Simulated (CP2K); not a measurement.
# CHFO (SMILES O=CF): B3LYP/6-31G(d) (spherical functions)

What is the vertical singlet–triplet gap of CHFO at B3LYP/6-31G* (spherical functions)? 

The calculation is run with CP2K 2026.2.

3 further runs of the same task are left out: 3 set aside as unsound or not needed.

**Measured values to compare with.**

From NIST CCCBDB, for the gas: dipole moment 2.02 D.

How close the calculation comes is told below.

### Step 1. The molecule

The species is CHFO (4 atoms), meant as a singlet with charge 0. As SMILES, `O=CF`. Geometry: relaxed at PBE0-D4/def2-TZVP.

Bond lengths: O1–C2 1.174 Å, C2–F3 1.336 Å, C2–H4 1.097 Å. Angles: O1–C2–F3 122.9°, O1–C2–H4 127.8°, F3–C2–H4 109.3°.

### Step 2. A single-point energy at B3LYP/6-31G(d) (spherical functions)

molecule.inp reads:

```
&GLOBAL
  PROJECT_NAME molecule
  RUN_TYPE ENERGY
  PRINT_LEVEL MEDIUM
&END

&FORCE_EVAL
  METHOD QS
  &DFT
    BASIS_SET_FILE_NAME ./6_31gs.basis
    POTENTIAL_FILE_NAME POTENTIAL
    CHARGE 0
    MULTIPLICITY 1
    &QS
      METHOD GAPW
      EPS_DEFAULT 1.0E-10
    &END
    &MGRID
      CUTOFF 280
      REL_CUTOFF 50
      NGRIDS 4
    &END
    &POISSON
      PERIODIC NONE
      POISSON_SOLVER MULTIPOLE
    &END
    &SCF
      SCF_GUESS ATOMIC
      EPS_SCF 1.0E-07
      MAX_SCF 100
      ADDED_MOS 3
      &DIAGONALIZATION
        ALGORITHM STANDARD
      &END
      &MIXING
        METHOD DIRECT_P_MIXING
        ALPHA 0.4
      &END
    &END
    &XC
      &XC_FUNCTIONAL
        &HYB_GGA_XC_B3LYP
        &END
      &END
      &HF
        FRACTION 0.2
        &SCREENING
          EPS_SCHWARZ 1.0E-10
          SCREEN_ON_INITIAL_P F
        &END
        &INTERACTION_POTENTIAL
          POTENTIAL_TYPE COULOMB
        &END
        &MEMORY
          MAX_MEMORY 1050
        &END
      &END
    &END
    &PRINT
      &MOMENTS
        PERIODIC F
        REFERENCE COM
        MAX_MOMENT 1
      &END
      &MO ON
        ENERGIES T
        OCCUPATION_NUMBERS T
        NDIGITS 6
        &EACH
          QS_SCF 0
        &END
        ADD_LAST NUMERIC
      &END
      &LOWDIN ON
      &END
      &HIRSHFELD OFF
      &END
      &MO_MOLDEN ON
        NDIGITS 8
      &END
    &END
  &END
  &SUBSYS
    &CELL
      ABC [angstrom] 8.5 8.9 8.5
      PERIODIC NONE
    &END
    &COORD
      O      3.512730     4.785525     4.997645
      C      4.355670     4.651865     4.191525
      F      4.987270     3.492535     3.988085
      H      4.752610     5.407465     3.502355
    &END
    &KIND O
      BASIS_SET 6-31Gs
      POTENTIAL ALL
      LEBEDEV_GRID 194
      RADIAL_GRID 100
    &END
    &KIND C
      BASIS_SET 6-31Gs
      POTENTIAL ALL
      LEBEDEV_GRID 194
      RADIAL_GRID 100
    &END
    &KIND F
      BASIS_SET 6-31Gs
      POTENTIAL ALL
      LEBEDEV_GRID 194
      RADIAL_GRID 100
    &END
    &KIND H
      BASIS_SET 6-31Gs
      POTENTIAL ALL
      LEBEDEV_GRID 194
      RADIAL_GRID 100
    &END
  &END
&END
```

The run is started by

```sh
OMP_NUM_THREADS=1 cp2k.psmp molecule.inp > molecule.out
```

Log:

```text
CP2K| version string:                                       CP2K version 2026.2
[...]
 GLOBAL| Method name                                                        CP2K
[...]
 GLOBAL| Run type                                                         ENERGY
[...]
 DFT| Spin restricted Kohn-Sham (RKS) calculation                            RKS
 DFT| Multiplicity                                                             1
[...]
 DFT| Charge                                                                   0
[...]
 FUNCTIONAL| HYB_GGA_XC_B3LYP:
[...]
 QS| Method:                                                                GAPW
[...]
 QS| Density cutoff [a.u.]:                                                140.0
[...]
 QS| Relative density cutoff [a.u.]:                                        25.0
[...]
                             - Atoms:                                          4
[...]
                             - Spherical basis functions:                     44
[...]
 Number of electrons:                                                         24
[...]
     1 P_Mix/Diag. 0.40E+00    1.8     0.56752595      -214.2263674135 -2.14E+02
[...]
    16 DIIS/Diag.  0.24E-06    0.6     0.00000006      -213.7587656624  1.42E-13
  *** SCF run converged in    16 steps ***
[...]
  Overlap energy of the core charge distribution:               0.00000539737155
  Self energy of the core charge distribution:               -207.99673049058734
  Core Hamiltonian energy:                                    -17.90271693237837
  Hartree energy:                                              52.87937420393378
  Exchange-correlation energy:                                 -7.60790763996205
  Hartree-Fock Exchange energy:                                -4.76280724652003
[...]
                     Mulliken Population Analysis
 #  Atom  Element  Kind  Atomic population                           Net charge
       1     O        1          8.306495                             -0.306495
       2     C        2          5.583168                              0.416832
       3     F        3          9.250391                             -0.250391
       4     H        4          0.859946                              0.140054
 # Total charge                             24.000000                 -0.000000
[...]
  Dipole moment [Debye]
    X=  0.1070284E+01 Y=  0.8578192E+00 Z= -0.1412499E+01  Total=      1.9688863
 ENERGY| Total FORCE_EVAL ( QS ) energy [hartree]           -213.758765662367381
[...]
```

It took 12 s on 1 thread of Arm Neoverse V2, shared host; peak memory 0.42 GiB.

### Step 3. The triplet at the same level

gas.inp reads:

```
&GLOBAL
   PROJECT gas
   RUN_TYPE ENERGY
   PRINT_LEVEL MEDIUM
&END

&FORCE_EVAL
   METHOD Quickstep
   &DFT
      BASIS_SET_FILE_NAME ./6_31gs.basis
      POTENTIAL_FILE_NAME POTENTIAL
      CHARGE 0
      MULTIPLICITY 3
      UKS T
      &QS
         METHOD GAPW
         EPS_DEFAULT 1.0E-10
      &END
      # real-space grids
      &MGRID
         CUTOFF 280
         REL_CUTOFF 50
         NGRIDS 4
      &END
      &POISSON
         PERIODIC NONE
         POISSON_SOLVER MULTIPOLE
      &END
      # SCF settings
      &SCF
         SCF_GUESS ATOMIC
         EPS_SCF 1.0E-06
         MAX_SCF 50
         &OT ON
            MINIMIZER DIIS
            PRECONDITIONER FULL_SINGLE_INVERSE
         &END
         &OUTER_SCF
            EPS_SCF 1.0E-06
            MAX_SCF 8
         &END
      &END
      # exchange and correlation
      &XC
         &XC_FUNCTIONAL
            &HYB_GGA_XC_B3LYP
            &END
         &END
         &HF
            FRACTION 0.2
            &SCREENING
               EPS_SCHWARZ 1.0E-10
               SCREEN_ON_INITIAL_P F
            &END
            &INTERACTION_POTENTIAL
               POTENTIAL_TYPE COULOMB
            &END
            &MEMORY
               MAX_MEMORY 1050
            &END
         &END
      &END
      &PRINT
         &MOMENTS
            PERIODIC F
            REFERENCE COM
            MAX_MOMENT 1
         &END
         &MO_CUBES
            NLUMO 1
            NHOMO -1
            WRITE_CUBE F
         &END
         &LOWDIN ON
         &END
         &HIRSHFELD OFF
         &END
      &END
   &END
   # atoms, cell and kinds
   &SUBSYS
      &CELL
         ABC [angstrom] 8.5 8.9 8.5
         PERIODIC NONE
      &END
      &COORD
         O      3.512730     4.785525     4.997645
         C      4.355670     4.651865     4.191525
         F      4.987270     3.492535     3.988085
         H      4.752610     5.407465     3.502355
      &END
      &KIND O
         BASIS_SET 6-31Gs
         POTENTIAL ALL
         LEBEDEV_GRID 194
         RADIAL_GRID 100
      &END
      &KIND C
         BASIS_SET 6-31Gs
         POTENTIAL ALL
         LEBEDEV_GRID 194
         RADIAL_GRID 100
      &END
      &KIND F
         BASIS_SET 6-31Gs
         POTENTIAL ALL
         LEBEDEV_GRID 194
         RADIAL_GRID 100
      &END
      &KIND H
         BASIS_SET 6-31Gs
         POTENTIAL ALL
         LEBEDEV_GRID 194
         RADIAL_GRID 100
      &END
   &END
&END
```

The run is started by

```sh
OMP_NUM_THREADS=1 cp2k.psmp -i gas.inp > gas.out 2>&1
```

Log:

```text
CP2K| version string:                                       CP2K version 2026.2
[...]
 GLOBAL| Method name                                                        CP2K
[...]
 GLOBAL| Run type                                                         ENERGY
[...]
 DFT| Spin unrestricted (spin-polarized) Kohn-Sham calculation               UKS
 DFT| Multiplicity                                                             3
[...]
 DFT| Charge                                                                   0
[...]
 FUNCTIONAL| HYB_GGA_XC_B3LYP:
[...]
 QS| Method:                                                                GAPW
[...]
 QS| Density cutoff [a.u.]:                                                140.0
[...]
 QS| Relative density cutoff [a.u.]:                                        25.0
[...]
                             - Atoms:                                          4
[...]
                             - Spherical basis functions:                     44
[...]
 Number of electrons:                                                         13
[...]
     1 OT DIIS     0.80E-01    2.2     0.47140083      -195.9332433906 -1.96E+02
[...]
    32 OT DIIS     0.80E-01    1.1     0.00000096      -213.5565820646 -7.17E-11
  *** SCF run converged in    32 steps ***
[...]
  Overlap energy of the core charge distribution:               0.00000539737155
  Self energy of the core charge distribution:               -207.99673049058734
  Core Hamiltonian energy:                                    -17.57474308722060
  Hartree energy:                                              52.72193136359319
  Exchange-correlation energy:                                 -7.62475732553391
  Hartree-Fock Exchange energy:                                -4.77683061728921
[...]
                     Mulliken Population Analysis
 #  Atom  Element  Kind  Atomic population (alpha,beta) Net charge  Spin moment
       1     O        1         4.562673     3.545979    -0.108652     1.016694
       2     C        2         3.305725     2.520592     0.173683     0.785133
       3     F        3         4.694940     4.559681    -0.254621     0.135259
       4     H        4         0.436662     0.373748     0.189590     0.062913
 # Total charge and spin       13.000000    11.000000     0.000000     2.000000
[...]
  Dipole moment [Debye]
    X=  0.2350476E+00 Y=  0.1002370E+01 Z= -0.6186423E+00  Total=      1.2011290
[...]
 HOMO - LUMO gap [eV] :    4.102815
 ENERGY| Total FORCE_EVAL ( QS ) energy [hartree]           -213.556582064640111
[...]
```

Wall time 4.2 min (1 thread of Arm Neoverse V2, shared host); peak memory 0.51 GiB.

### Step 4. Summary of results

At B3LYP/6-31G* (spherical functions):

| quantity | value |
| --- | --- |
| singlet: total energy | -213.75877 Eh |
| singlet: dipole moment | 1.97 D |
| singlet: HOMO energy | -8.81 eV |
| singlet: LUMO energy | -0.63 eV |
| singlet: HOMO–LUMO gap | 8.18 eV |
| triplet: total energy | -213.55658 Eh |
| triplet: dipole moment | 1.20 D |
| triplet: HOMO energy (highest over α and β) | -3.26 eV |
| triplet: ⟨S²⟩ | 2.005 |
| vertical energy of the triplet above the singlet | 5.502 eV |

**Reading.** At this shape the triplet lies 5.50 eV (531 kJ/mol) above the singlet. At B3LYP/6-31G*: The measured dipole moment is 2.02 D (NIST CCCBDB); the computed value is 0.05 D (2.5 %) too low.
